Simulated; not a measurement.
# H2S (singlet): correlated methods under varied settings at angle H2–S1–H3 = 107.8°

Aim: run H2S (singlet) at one geometry under a spread of methods and options, and see what each costs and gives.

Method: the settings change from run to run; program: unnamed code, Gaussian basis.

14 further runs of the same task are left out: 11 that didn't finish, 3 set aside as unsound or not needed. Runs told in other sessions of the task aren't counted.

### Step 1. What is computed

The geometry derives from a PBE0/def2-TZVP stationary point (not a proven minimum). One angle is set to the value named; bond lengths are kept.

3 atoms, charge 0, spin multiplicity 1.

Atoms are counted from 1 here; the program's logs count them from 0.

Bond lengths: S1–H2 1.341 Å, S1–H3 1.341 Å. Angles: H2–S1–H3 107.8°.

As a file:

```xyz
3

S     0.00000   -0.04674    0.00000
H     0.00000    0.74349   -1.08367
H     0.00000    0.74348    1.08367
```

### Step 2. MRCISD+Q(relaxed)(6,5)/6-31G*

The input, in.yaml:

```yaml
crystal:
  periodic: [false, false, false]
  atoms:
    - {symbol: S, position_ang: [0.000000, -0.046742, 0.000000]}
    - {symbol: H, position_ang: [0.000000, 0.743487, -1.083670]}
    - {symbol: H, position_ang: [0.000000, 0.743483, 1.083673]}
basis:
  gaussian: {orbitals: "6-31G*"}
correlation: {method: fic_mrcisd_q_relaxed, electrons: valence, active_space: {window: {electrons: 6, orbitals: 5}}}
```

Run with:

```
$ dft run in.yaml --threads 1 --pin off --events-out ev --progress --plain --max-ram 2393MiB
```

Standard output:

```text
Functional definition: HF
  name "HF"
  cite "Fock, Z. Phys. 61, 126 (1930) doi:10.1007/BF01340294"
  parent pbe
  exchange = exact_x
  correlation = 0
230 factors; integrals over basis functions are off by at most 7.4e-4 eV
mean field evaluation 1: about -10847.5012 eV, gradient 1.2e1 eV
mean field evaluation 2: about -10847.5027 eV, gradient 1.2e1 eV
mean field evaluation 4: about -10848.1215 eV, gradient 9.2e-1 eV
mean field evaluation 8: about -10848.1263 eV, gradient 3.2e-4 eV
mean field -10848.12628746 eV, -398.6612879402 hartree, gradient 1.4e-6 eV, S^2 0.000000; 0 other end points of the search recorded, 0 dependent functions left out
reference -10848.12628746 eV, -398.6612879402 hartree; 9, 9 occupied and 14, 14 virtual orbitals, 230 factors
state -10849.08283252 eV, -398.6964403228 hartree
contracted CI cycle   1: correlation 0.00000000 eV, 0.0000000000 hartree, residual 1.38e1 eV
contracted CI cycle   2: correlation -2.78517408 eV, -0.1023532594 hartree, residual 2.64e0 eV
contracted CI cycle   3: correlation -2.88597091 eV, -0.1060574749 hartree, residual 7.94e-1 eV
contracted CI cycle   4: correlation -2.89703881 eV, -0.1064642126 hartree, residual 3.14e-1 eV
contracted CI cycle   5: correlation -2.89912860 eV, -0.1065410109 hartree, residual 1.46e-1 eV
contracted CI cycle   6: correlation -2.89956129 eV, -0.1065569120 hartree, residual 7.14e-2 eV
contracted CI cycle   7: correlation -2.89963667 eV, -0.1065596822 hartree, residual 2.76e-2 eV
contracted CI cycle   8: correlation -2.89964912 eV, -0.1065601398 hartree, residual 1.04e-2 eV
contracted CI cycle   9: correlation -2.89965087 eV, -0.1065602042 hartree, residual 3.39e-3 eV
contracted CI cycle  10: correlation -2.89965107 eV, -0.1065602113 hartree, residual 1.33e-3 eV
state -10849.08283252 eV, -398.6964403228 hartree; corrected -10852.12188287 eV, -398.8081233632 hartree
Total energy: -10852.12188287 eV, -398.8081233632 hartree
```

Run time: 0.6 s. Hardware: 1 thread of INTEL XEON PLATINUM 8581C at 2.10GHz, shared host.

From the report: 52 determinants; active occupations 2.00, 1.98, 1.97, 0.03, 0.03.

### Step 3. NEVPT4(SD)(18,9)/STO-3G

The input, in.yaml:

```yaml
crystal:
  periodic: [false, false, false]
  atoms:
    - {symbol: S, position_ang: [0.000000, -0.046742, 0.000000]}
    - {symbol: H, position_ang: [0.000000, 0.743487, -1.083670]}
    - {symbol: H, position_ang: [0.000000, 0.743483, 1.083673]}
basis:
  gaussian: {orbitals: STO-3G}
correlation: {method: fic_nevpt4_sd, electrons: all, active_space: {window: {electrons: 18, orbitals: 9}}}
```

Same command.

Standard output:

```text
Functional definition: HF
  name "HF"
  cite "Fock, Z. Phys. 61, 126 (1930) doi:10.1007/BF01340294"
  parent pbe
  exchange = exact_x
  correlation = 0
116 factors; integrals over basis functions are off by at most 1.6e-5 eV
mean field evaluation 1: about -10728.9674 eV, gradient 1.1e1 eV
mean field evaluation 2: about -10728.9747 eV, gradient 1.1e1 eV
mean field evaluation 4: about -10729.4868 eV, gradient 1.2e-1 eV
mean field evaluation 8: about -10729.4865 eV, gradient 7.0e-6 eV
mean field -10729.48650581 eV, -394.3013563815 hartree, gradient 7.0e-6 eV, S^2 0.000000; 0 other end points of the search recorded, 0 dependent functions left out
reference -10729.48650581 eV, -394.3013563815 hartree; 9, 9 occupied and 2, 2 virtual orbitals, 116 factors
state -10729.48650581 eV, -394.3013563815 hartree
state -10729.48650581 eV, -394.3013563815 hartree; corrected -10730.51735869 eV, -394.3392395260 hartree
Total energy: -10730.51735869 eV, -394.3392395260 hartree
```

Wall time 0.84 s (1 thread of INTEL XEON PLATINUM 8581C at 2.10GHz, shared host); peak memory 0.33 GiB.

From the report: 1 determinant; active occupations 2.00, 2.00, 2.00, 2.00, 2.00, 2.00, 2.00, 2.00, 2.00.

### Step 4. CCSD on RHF/STO-3G

in.yaml: that of step 3 with these lines changed.

```diff
@@ -8,2 +8,4 @@
   gaussian: {orbitals: STO-3G}
-correlation: {method: fic_nevpt4_sd, electrons: all, active_space: {window: {electrons: 18, orbitals: 9}}}
+magnetization: {spin_polarized: false}
+hamiltonian: {pseudopotentials: {relativity: scalar}}
+correlation: {method: ccsd, electrons: outside_noble_gas}
```

Same command.

Standard output:

```text
Functional definition: HF
  name "HF"
  cite "Fock, Z. Phys. 61, 126 (1930) doi:10.1007/BF01340294"
  parent pbe
  exchange = exact_x
  correlation = 0
116 factors; integrals over basis functions are off by at most 1.6e-5 eV
mean field evaluation 1: about -10751.6673 eV, gradient 1.1e1 eV
mean field evaluation 2: about -10751.6747 eV, gradient 1.1e1 eV
mean field evaluation 4: about -10752.1895 eV, gradient 1.2e-1 eV
mean field evaluation 8: about -10752.1892 eV, gradient 7.0e-6 eV
mean field -10752.18920454 eV, -395.1356651713 hartree, gradient 7.0e-6 eV, S^2 0.000000; 0 other end points of the search recorded, 0 dependent functions left out
5 core orbitals not correlated: weight in the atoms' cores, before any rotation towards them, 1.000 or more for the frozen orbitals, at most 0.000 for the correlated occupied ones
reference -10752.18920454 eV, -395.1356651713 hartree; 4, 4 occupied and 2, 2 virtual orbitals, 116 factors
second order -0.76635558 eV of doubles, -0.00000000 eV of singles
cycle   1  -1.01246169 eV  change   -2.5e-1 eV  update   4.1e-2
cycle   2  -1.14972548 eV  change   -1.4e-1 eV  update   1.6e-2
cycle   3  -1.15135787 eV  change   -1.6e-3 eV  update   2.3e-3
cycle   4  -1.15190745 eV  change   -5.5e-4 eV  update   4.3e-4
cycle   5  -1.15170336 eV  change    2.0e-4 eV  update   5.4e-5
cycle   6  -1.15172320 eV  change   -2.0e-5 eV  update   1.1e-5
cycle   7  -1.15171934 eV  change    3.9e-6 eV  update   1.1e-6
Total energy: -10753.34092388 eV, -395.1779900763 hartree
Relativity: scalar
```

Wall time 0.09 s (1 thread of INTEL XEON PLATINUM 8581C at 2.10GHz, shared host).

From the report: correlation -1.1517 eV; T1 0.005; largest double amplitude 0.07.

### Step 5. CCSD on RHF/aug-cc-pVDZ

The input, in.yaml:

```yaml
crystal:
  periodic: [false, false, false]
  atoms:
    - {symbol: S, position_ang: [0.000000, -0.046742, 0.000000]}
    - {symbol: H, position_ang: [0.000000, 0.743487, -1.083670]}
    - {symbol: H, position_ang: [0.000000, 0.743483, 1.083673]}
basis:
  gaussian: {orbitals: aug-cc-pVDZ}
magnetization: {spin_polarized: false}
correlation: {method: ccsd, electrons: outside_noble_gas, diis_vectors: 4}
accuracy: high
scf: {lower_state_search: off}
```

The command is unchanged.

Standard output:

```text
Functional definition: HF
  name "HF"
  cite "Fock, Z. Phys. 61, 126 (1930) doi:10.1007/BF01340294"
  parent pbe
  exchange = exact_x
  correlation = 0
these checks for a lower state are left out or cut short: stability, starts, cluster_reference, orbital_swaps, neighbouring_geometries, increment
845 factors; integrals over basis functions are off by at most 3.3e-9 eV
mean field evaluation 1: about -10848.3913 eV, gradient 1.1e1 eV
mean field evaluation 2: about -10848.3916 eV, gradient 1.1e1 eV
mean field evaluation 4: about -10848.9720 eV, gradient 1.2e0 eV
mean field evaluation 8: about -10848.9821 eV, gradient 1.5e-5 eV
mean field -10848.98212699 eV, -398.6927394625 hartree, gradient 1.4e-8 eV, S^2 0.000000; 0 other end points of the search recorded, 0 dependent functions left out
5 core orbitals not correlated: weight in the atoms' cores, before any rotation towards them, 1.000 or more for the frozen orbitals, at most 0.000 for the correlated occupied ones
reference -10848.98212699 eV, -398.6927394625 hartree; 4, 4 occupied and 36, 36 virtual orbitals, 845 factors
second order -4.20260848 eV of doubles, -0.00000000 eV of singles
cycle   1  -4.66706607 eV  change   -4.6e-1 eV  update   4.7e-2
cycle   2  -4.81316841 eV  change   -1.5e-1 eV  update   1.5e-2
cycle   3  -4.82242108 eV  change   -9.3e-3 eV  update   3.5e-3
cycle   4  -4.82206129 eV  change    3.6e-4 eV  update   9.3e-4
cycle   5  -4.82174982 eV  change    3.1e-4 eV  update   2.2e-4
cycle   6  -4.82170828 eV  change    4.2e-5 eV  update   5.3e-5
cycle   7  -4.82171417 eV  change   -5.9e-6 eV  update   1.4e-5
cycle   8  -4.82171498 eV  change   -8.1e-7 eV  update   4.8e-6
cycle   9  -4.82171661 eV  change   -1.6e-6 eV  update   1.4e-6
cycle  10  -4.82171718 eV  change   -5.8e-7 eV  update   4.9e-7
cycle  11  -4.82171731 eV  change   -1.2e-7 eV  update   1.6e-7
cycle  12  -4.82171749 eV  change   -1.8e-7 eV  update   6.8e-8
cycle  13  -4.82171744 eV  change    4.6e-8 eV  update   2.9e-8
cycle  14  -4.82171742 eV  change    2.3e-8 eV  update   1.8e-8
cycle  15  -4.82171742 eV  change    4.4e-9 eV  update   1.3e-8
cycle  16  -4.82171737 eV  change    4.8e-8 eV  update   6.8e-8
cycle  17  -4.82171737 eV  change   8.2e-10 eV  update   1.7e-8
cycle  18  -4.82171737 eV  change   -1.5e-9 eV  update   3.7e-9
cycle  19  -4.82171737 eV  change  -4.1e-10 eV  update  9.9e-10
Total energy: -10853.80384436 eV, -398.8699343076 hartree
Checks for a lower state left out: stability, starts, cluster_reference, orbital_swaps, neighbouring_geometries, increment
```

It took 0.57 s on 1 thread of INTEL XEON PLATINUM 8581C at 2.10GHz, shared host.

From the report: correlation -4.8217 eV; T1 0.009; largest double amplitude 0.03.

### Step 6. CCSD(T) on RHF/aug-cc-pVDZ

in.yaml: that of step 5 with these lines changed.

```diff
@@ -9,4 +9,2 @@
 magnetization: {spin_polarized: false}
-correlation: {method: ccsd, electrons: outside_noble_gas, diis_vectors: 4}
-accuracy: high
-scf: {lower_state_search: off}
+correlation: {method: ccsd_t, electrons: outside_noble_gas}
```

Same command.

Standard output:

```text
Functional definition: HF
  name "HF"
  cite "Fock, Z. Phys. 61, 126 (1930) doi:10.1007/BF01340294"
  parent pbe
  exchange = exact_x
  correlation = 0
450 factors; integrals over basis functions are off by at most 1.2e-3 eV
mean field evaluation 1: about -10848.3916 eV, gradient 1.1e1 eV
mean field evaluation 2: about -10848.3918 eV, gradient 1.1e1 eV
mean field evaluation 4: about -10848.9719 eV, gradient 1.2e0 eV
mean field evaluation 8: about -10848.9821 eV, gradient 3.4e-4 eV
mean field evaluation 16: about -10848.9821 eV, gradient 7.3e-7 eV
mean field -10848.98212156 eV, -398.6927392631 hartree, gradient 7.3e-7 eV, S^2 0.000000; 0 other end points of the search recorded, 0 dependent functions left out
5 core orbitals not correlated: weight in the atoms' cores, before any rotation towards them, 1.000 or more for the frozen orbitals, at most 0.000 for the correlated occupied ones
reference -10848.98212156 eV, -398.6927392631 hartree; 4, 4 occupied and 36, 36 virtual orbitals, 450 factors
second order -4.20260118 eV of doubles, -0.00000000 eV of singles
cycle   1  -4.66707150 eV  change   -4.6e-1 eV  update   4.7e-2
cycle   2  -4.81317422 eV  change   -1.5e-1 eV  update   1.5e-2
cycle   3  -4.82242615 eV  change   -9.3e-3 eV  update   3.5e-3
cycle   4  -4.82206653 eV  change    3.6e-4 eV  update   9.3e-4
cycle   5  -4.82175511 eV  change    3.1e-4 eV  update   2.2e-4
cycle   6  -4.82172173 eV  change    3.3e-5 eV  update   5.3e-5
cycle   7  -4.82172539 eV  change   -3.7e-6 eV  update   1.4e-5
cycle   8  -4.82172451 eV  change    8.8e-7 eV  update   3.9e-6
perturbative correction -0.13003401 eV, -0.0047786616 hartree
Total energy: -10853.93388007 eV, -398.8747130321 hartree
```

It took 0.33 s on 1 thread of INTEL XEON PLATINUM 8581C at 2.10GHz, shared host.

From the report: correlation -4.9518 eV; T1 0.009; largest double amplitude 0.03.

(Part 1 of 2 ends here.)

Hardware for the timed runs behind this: one thread of Intel Xeon Platinum 8581C. The machines were shared with other jobs. The program was a development build.
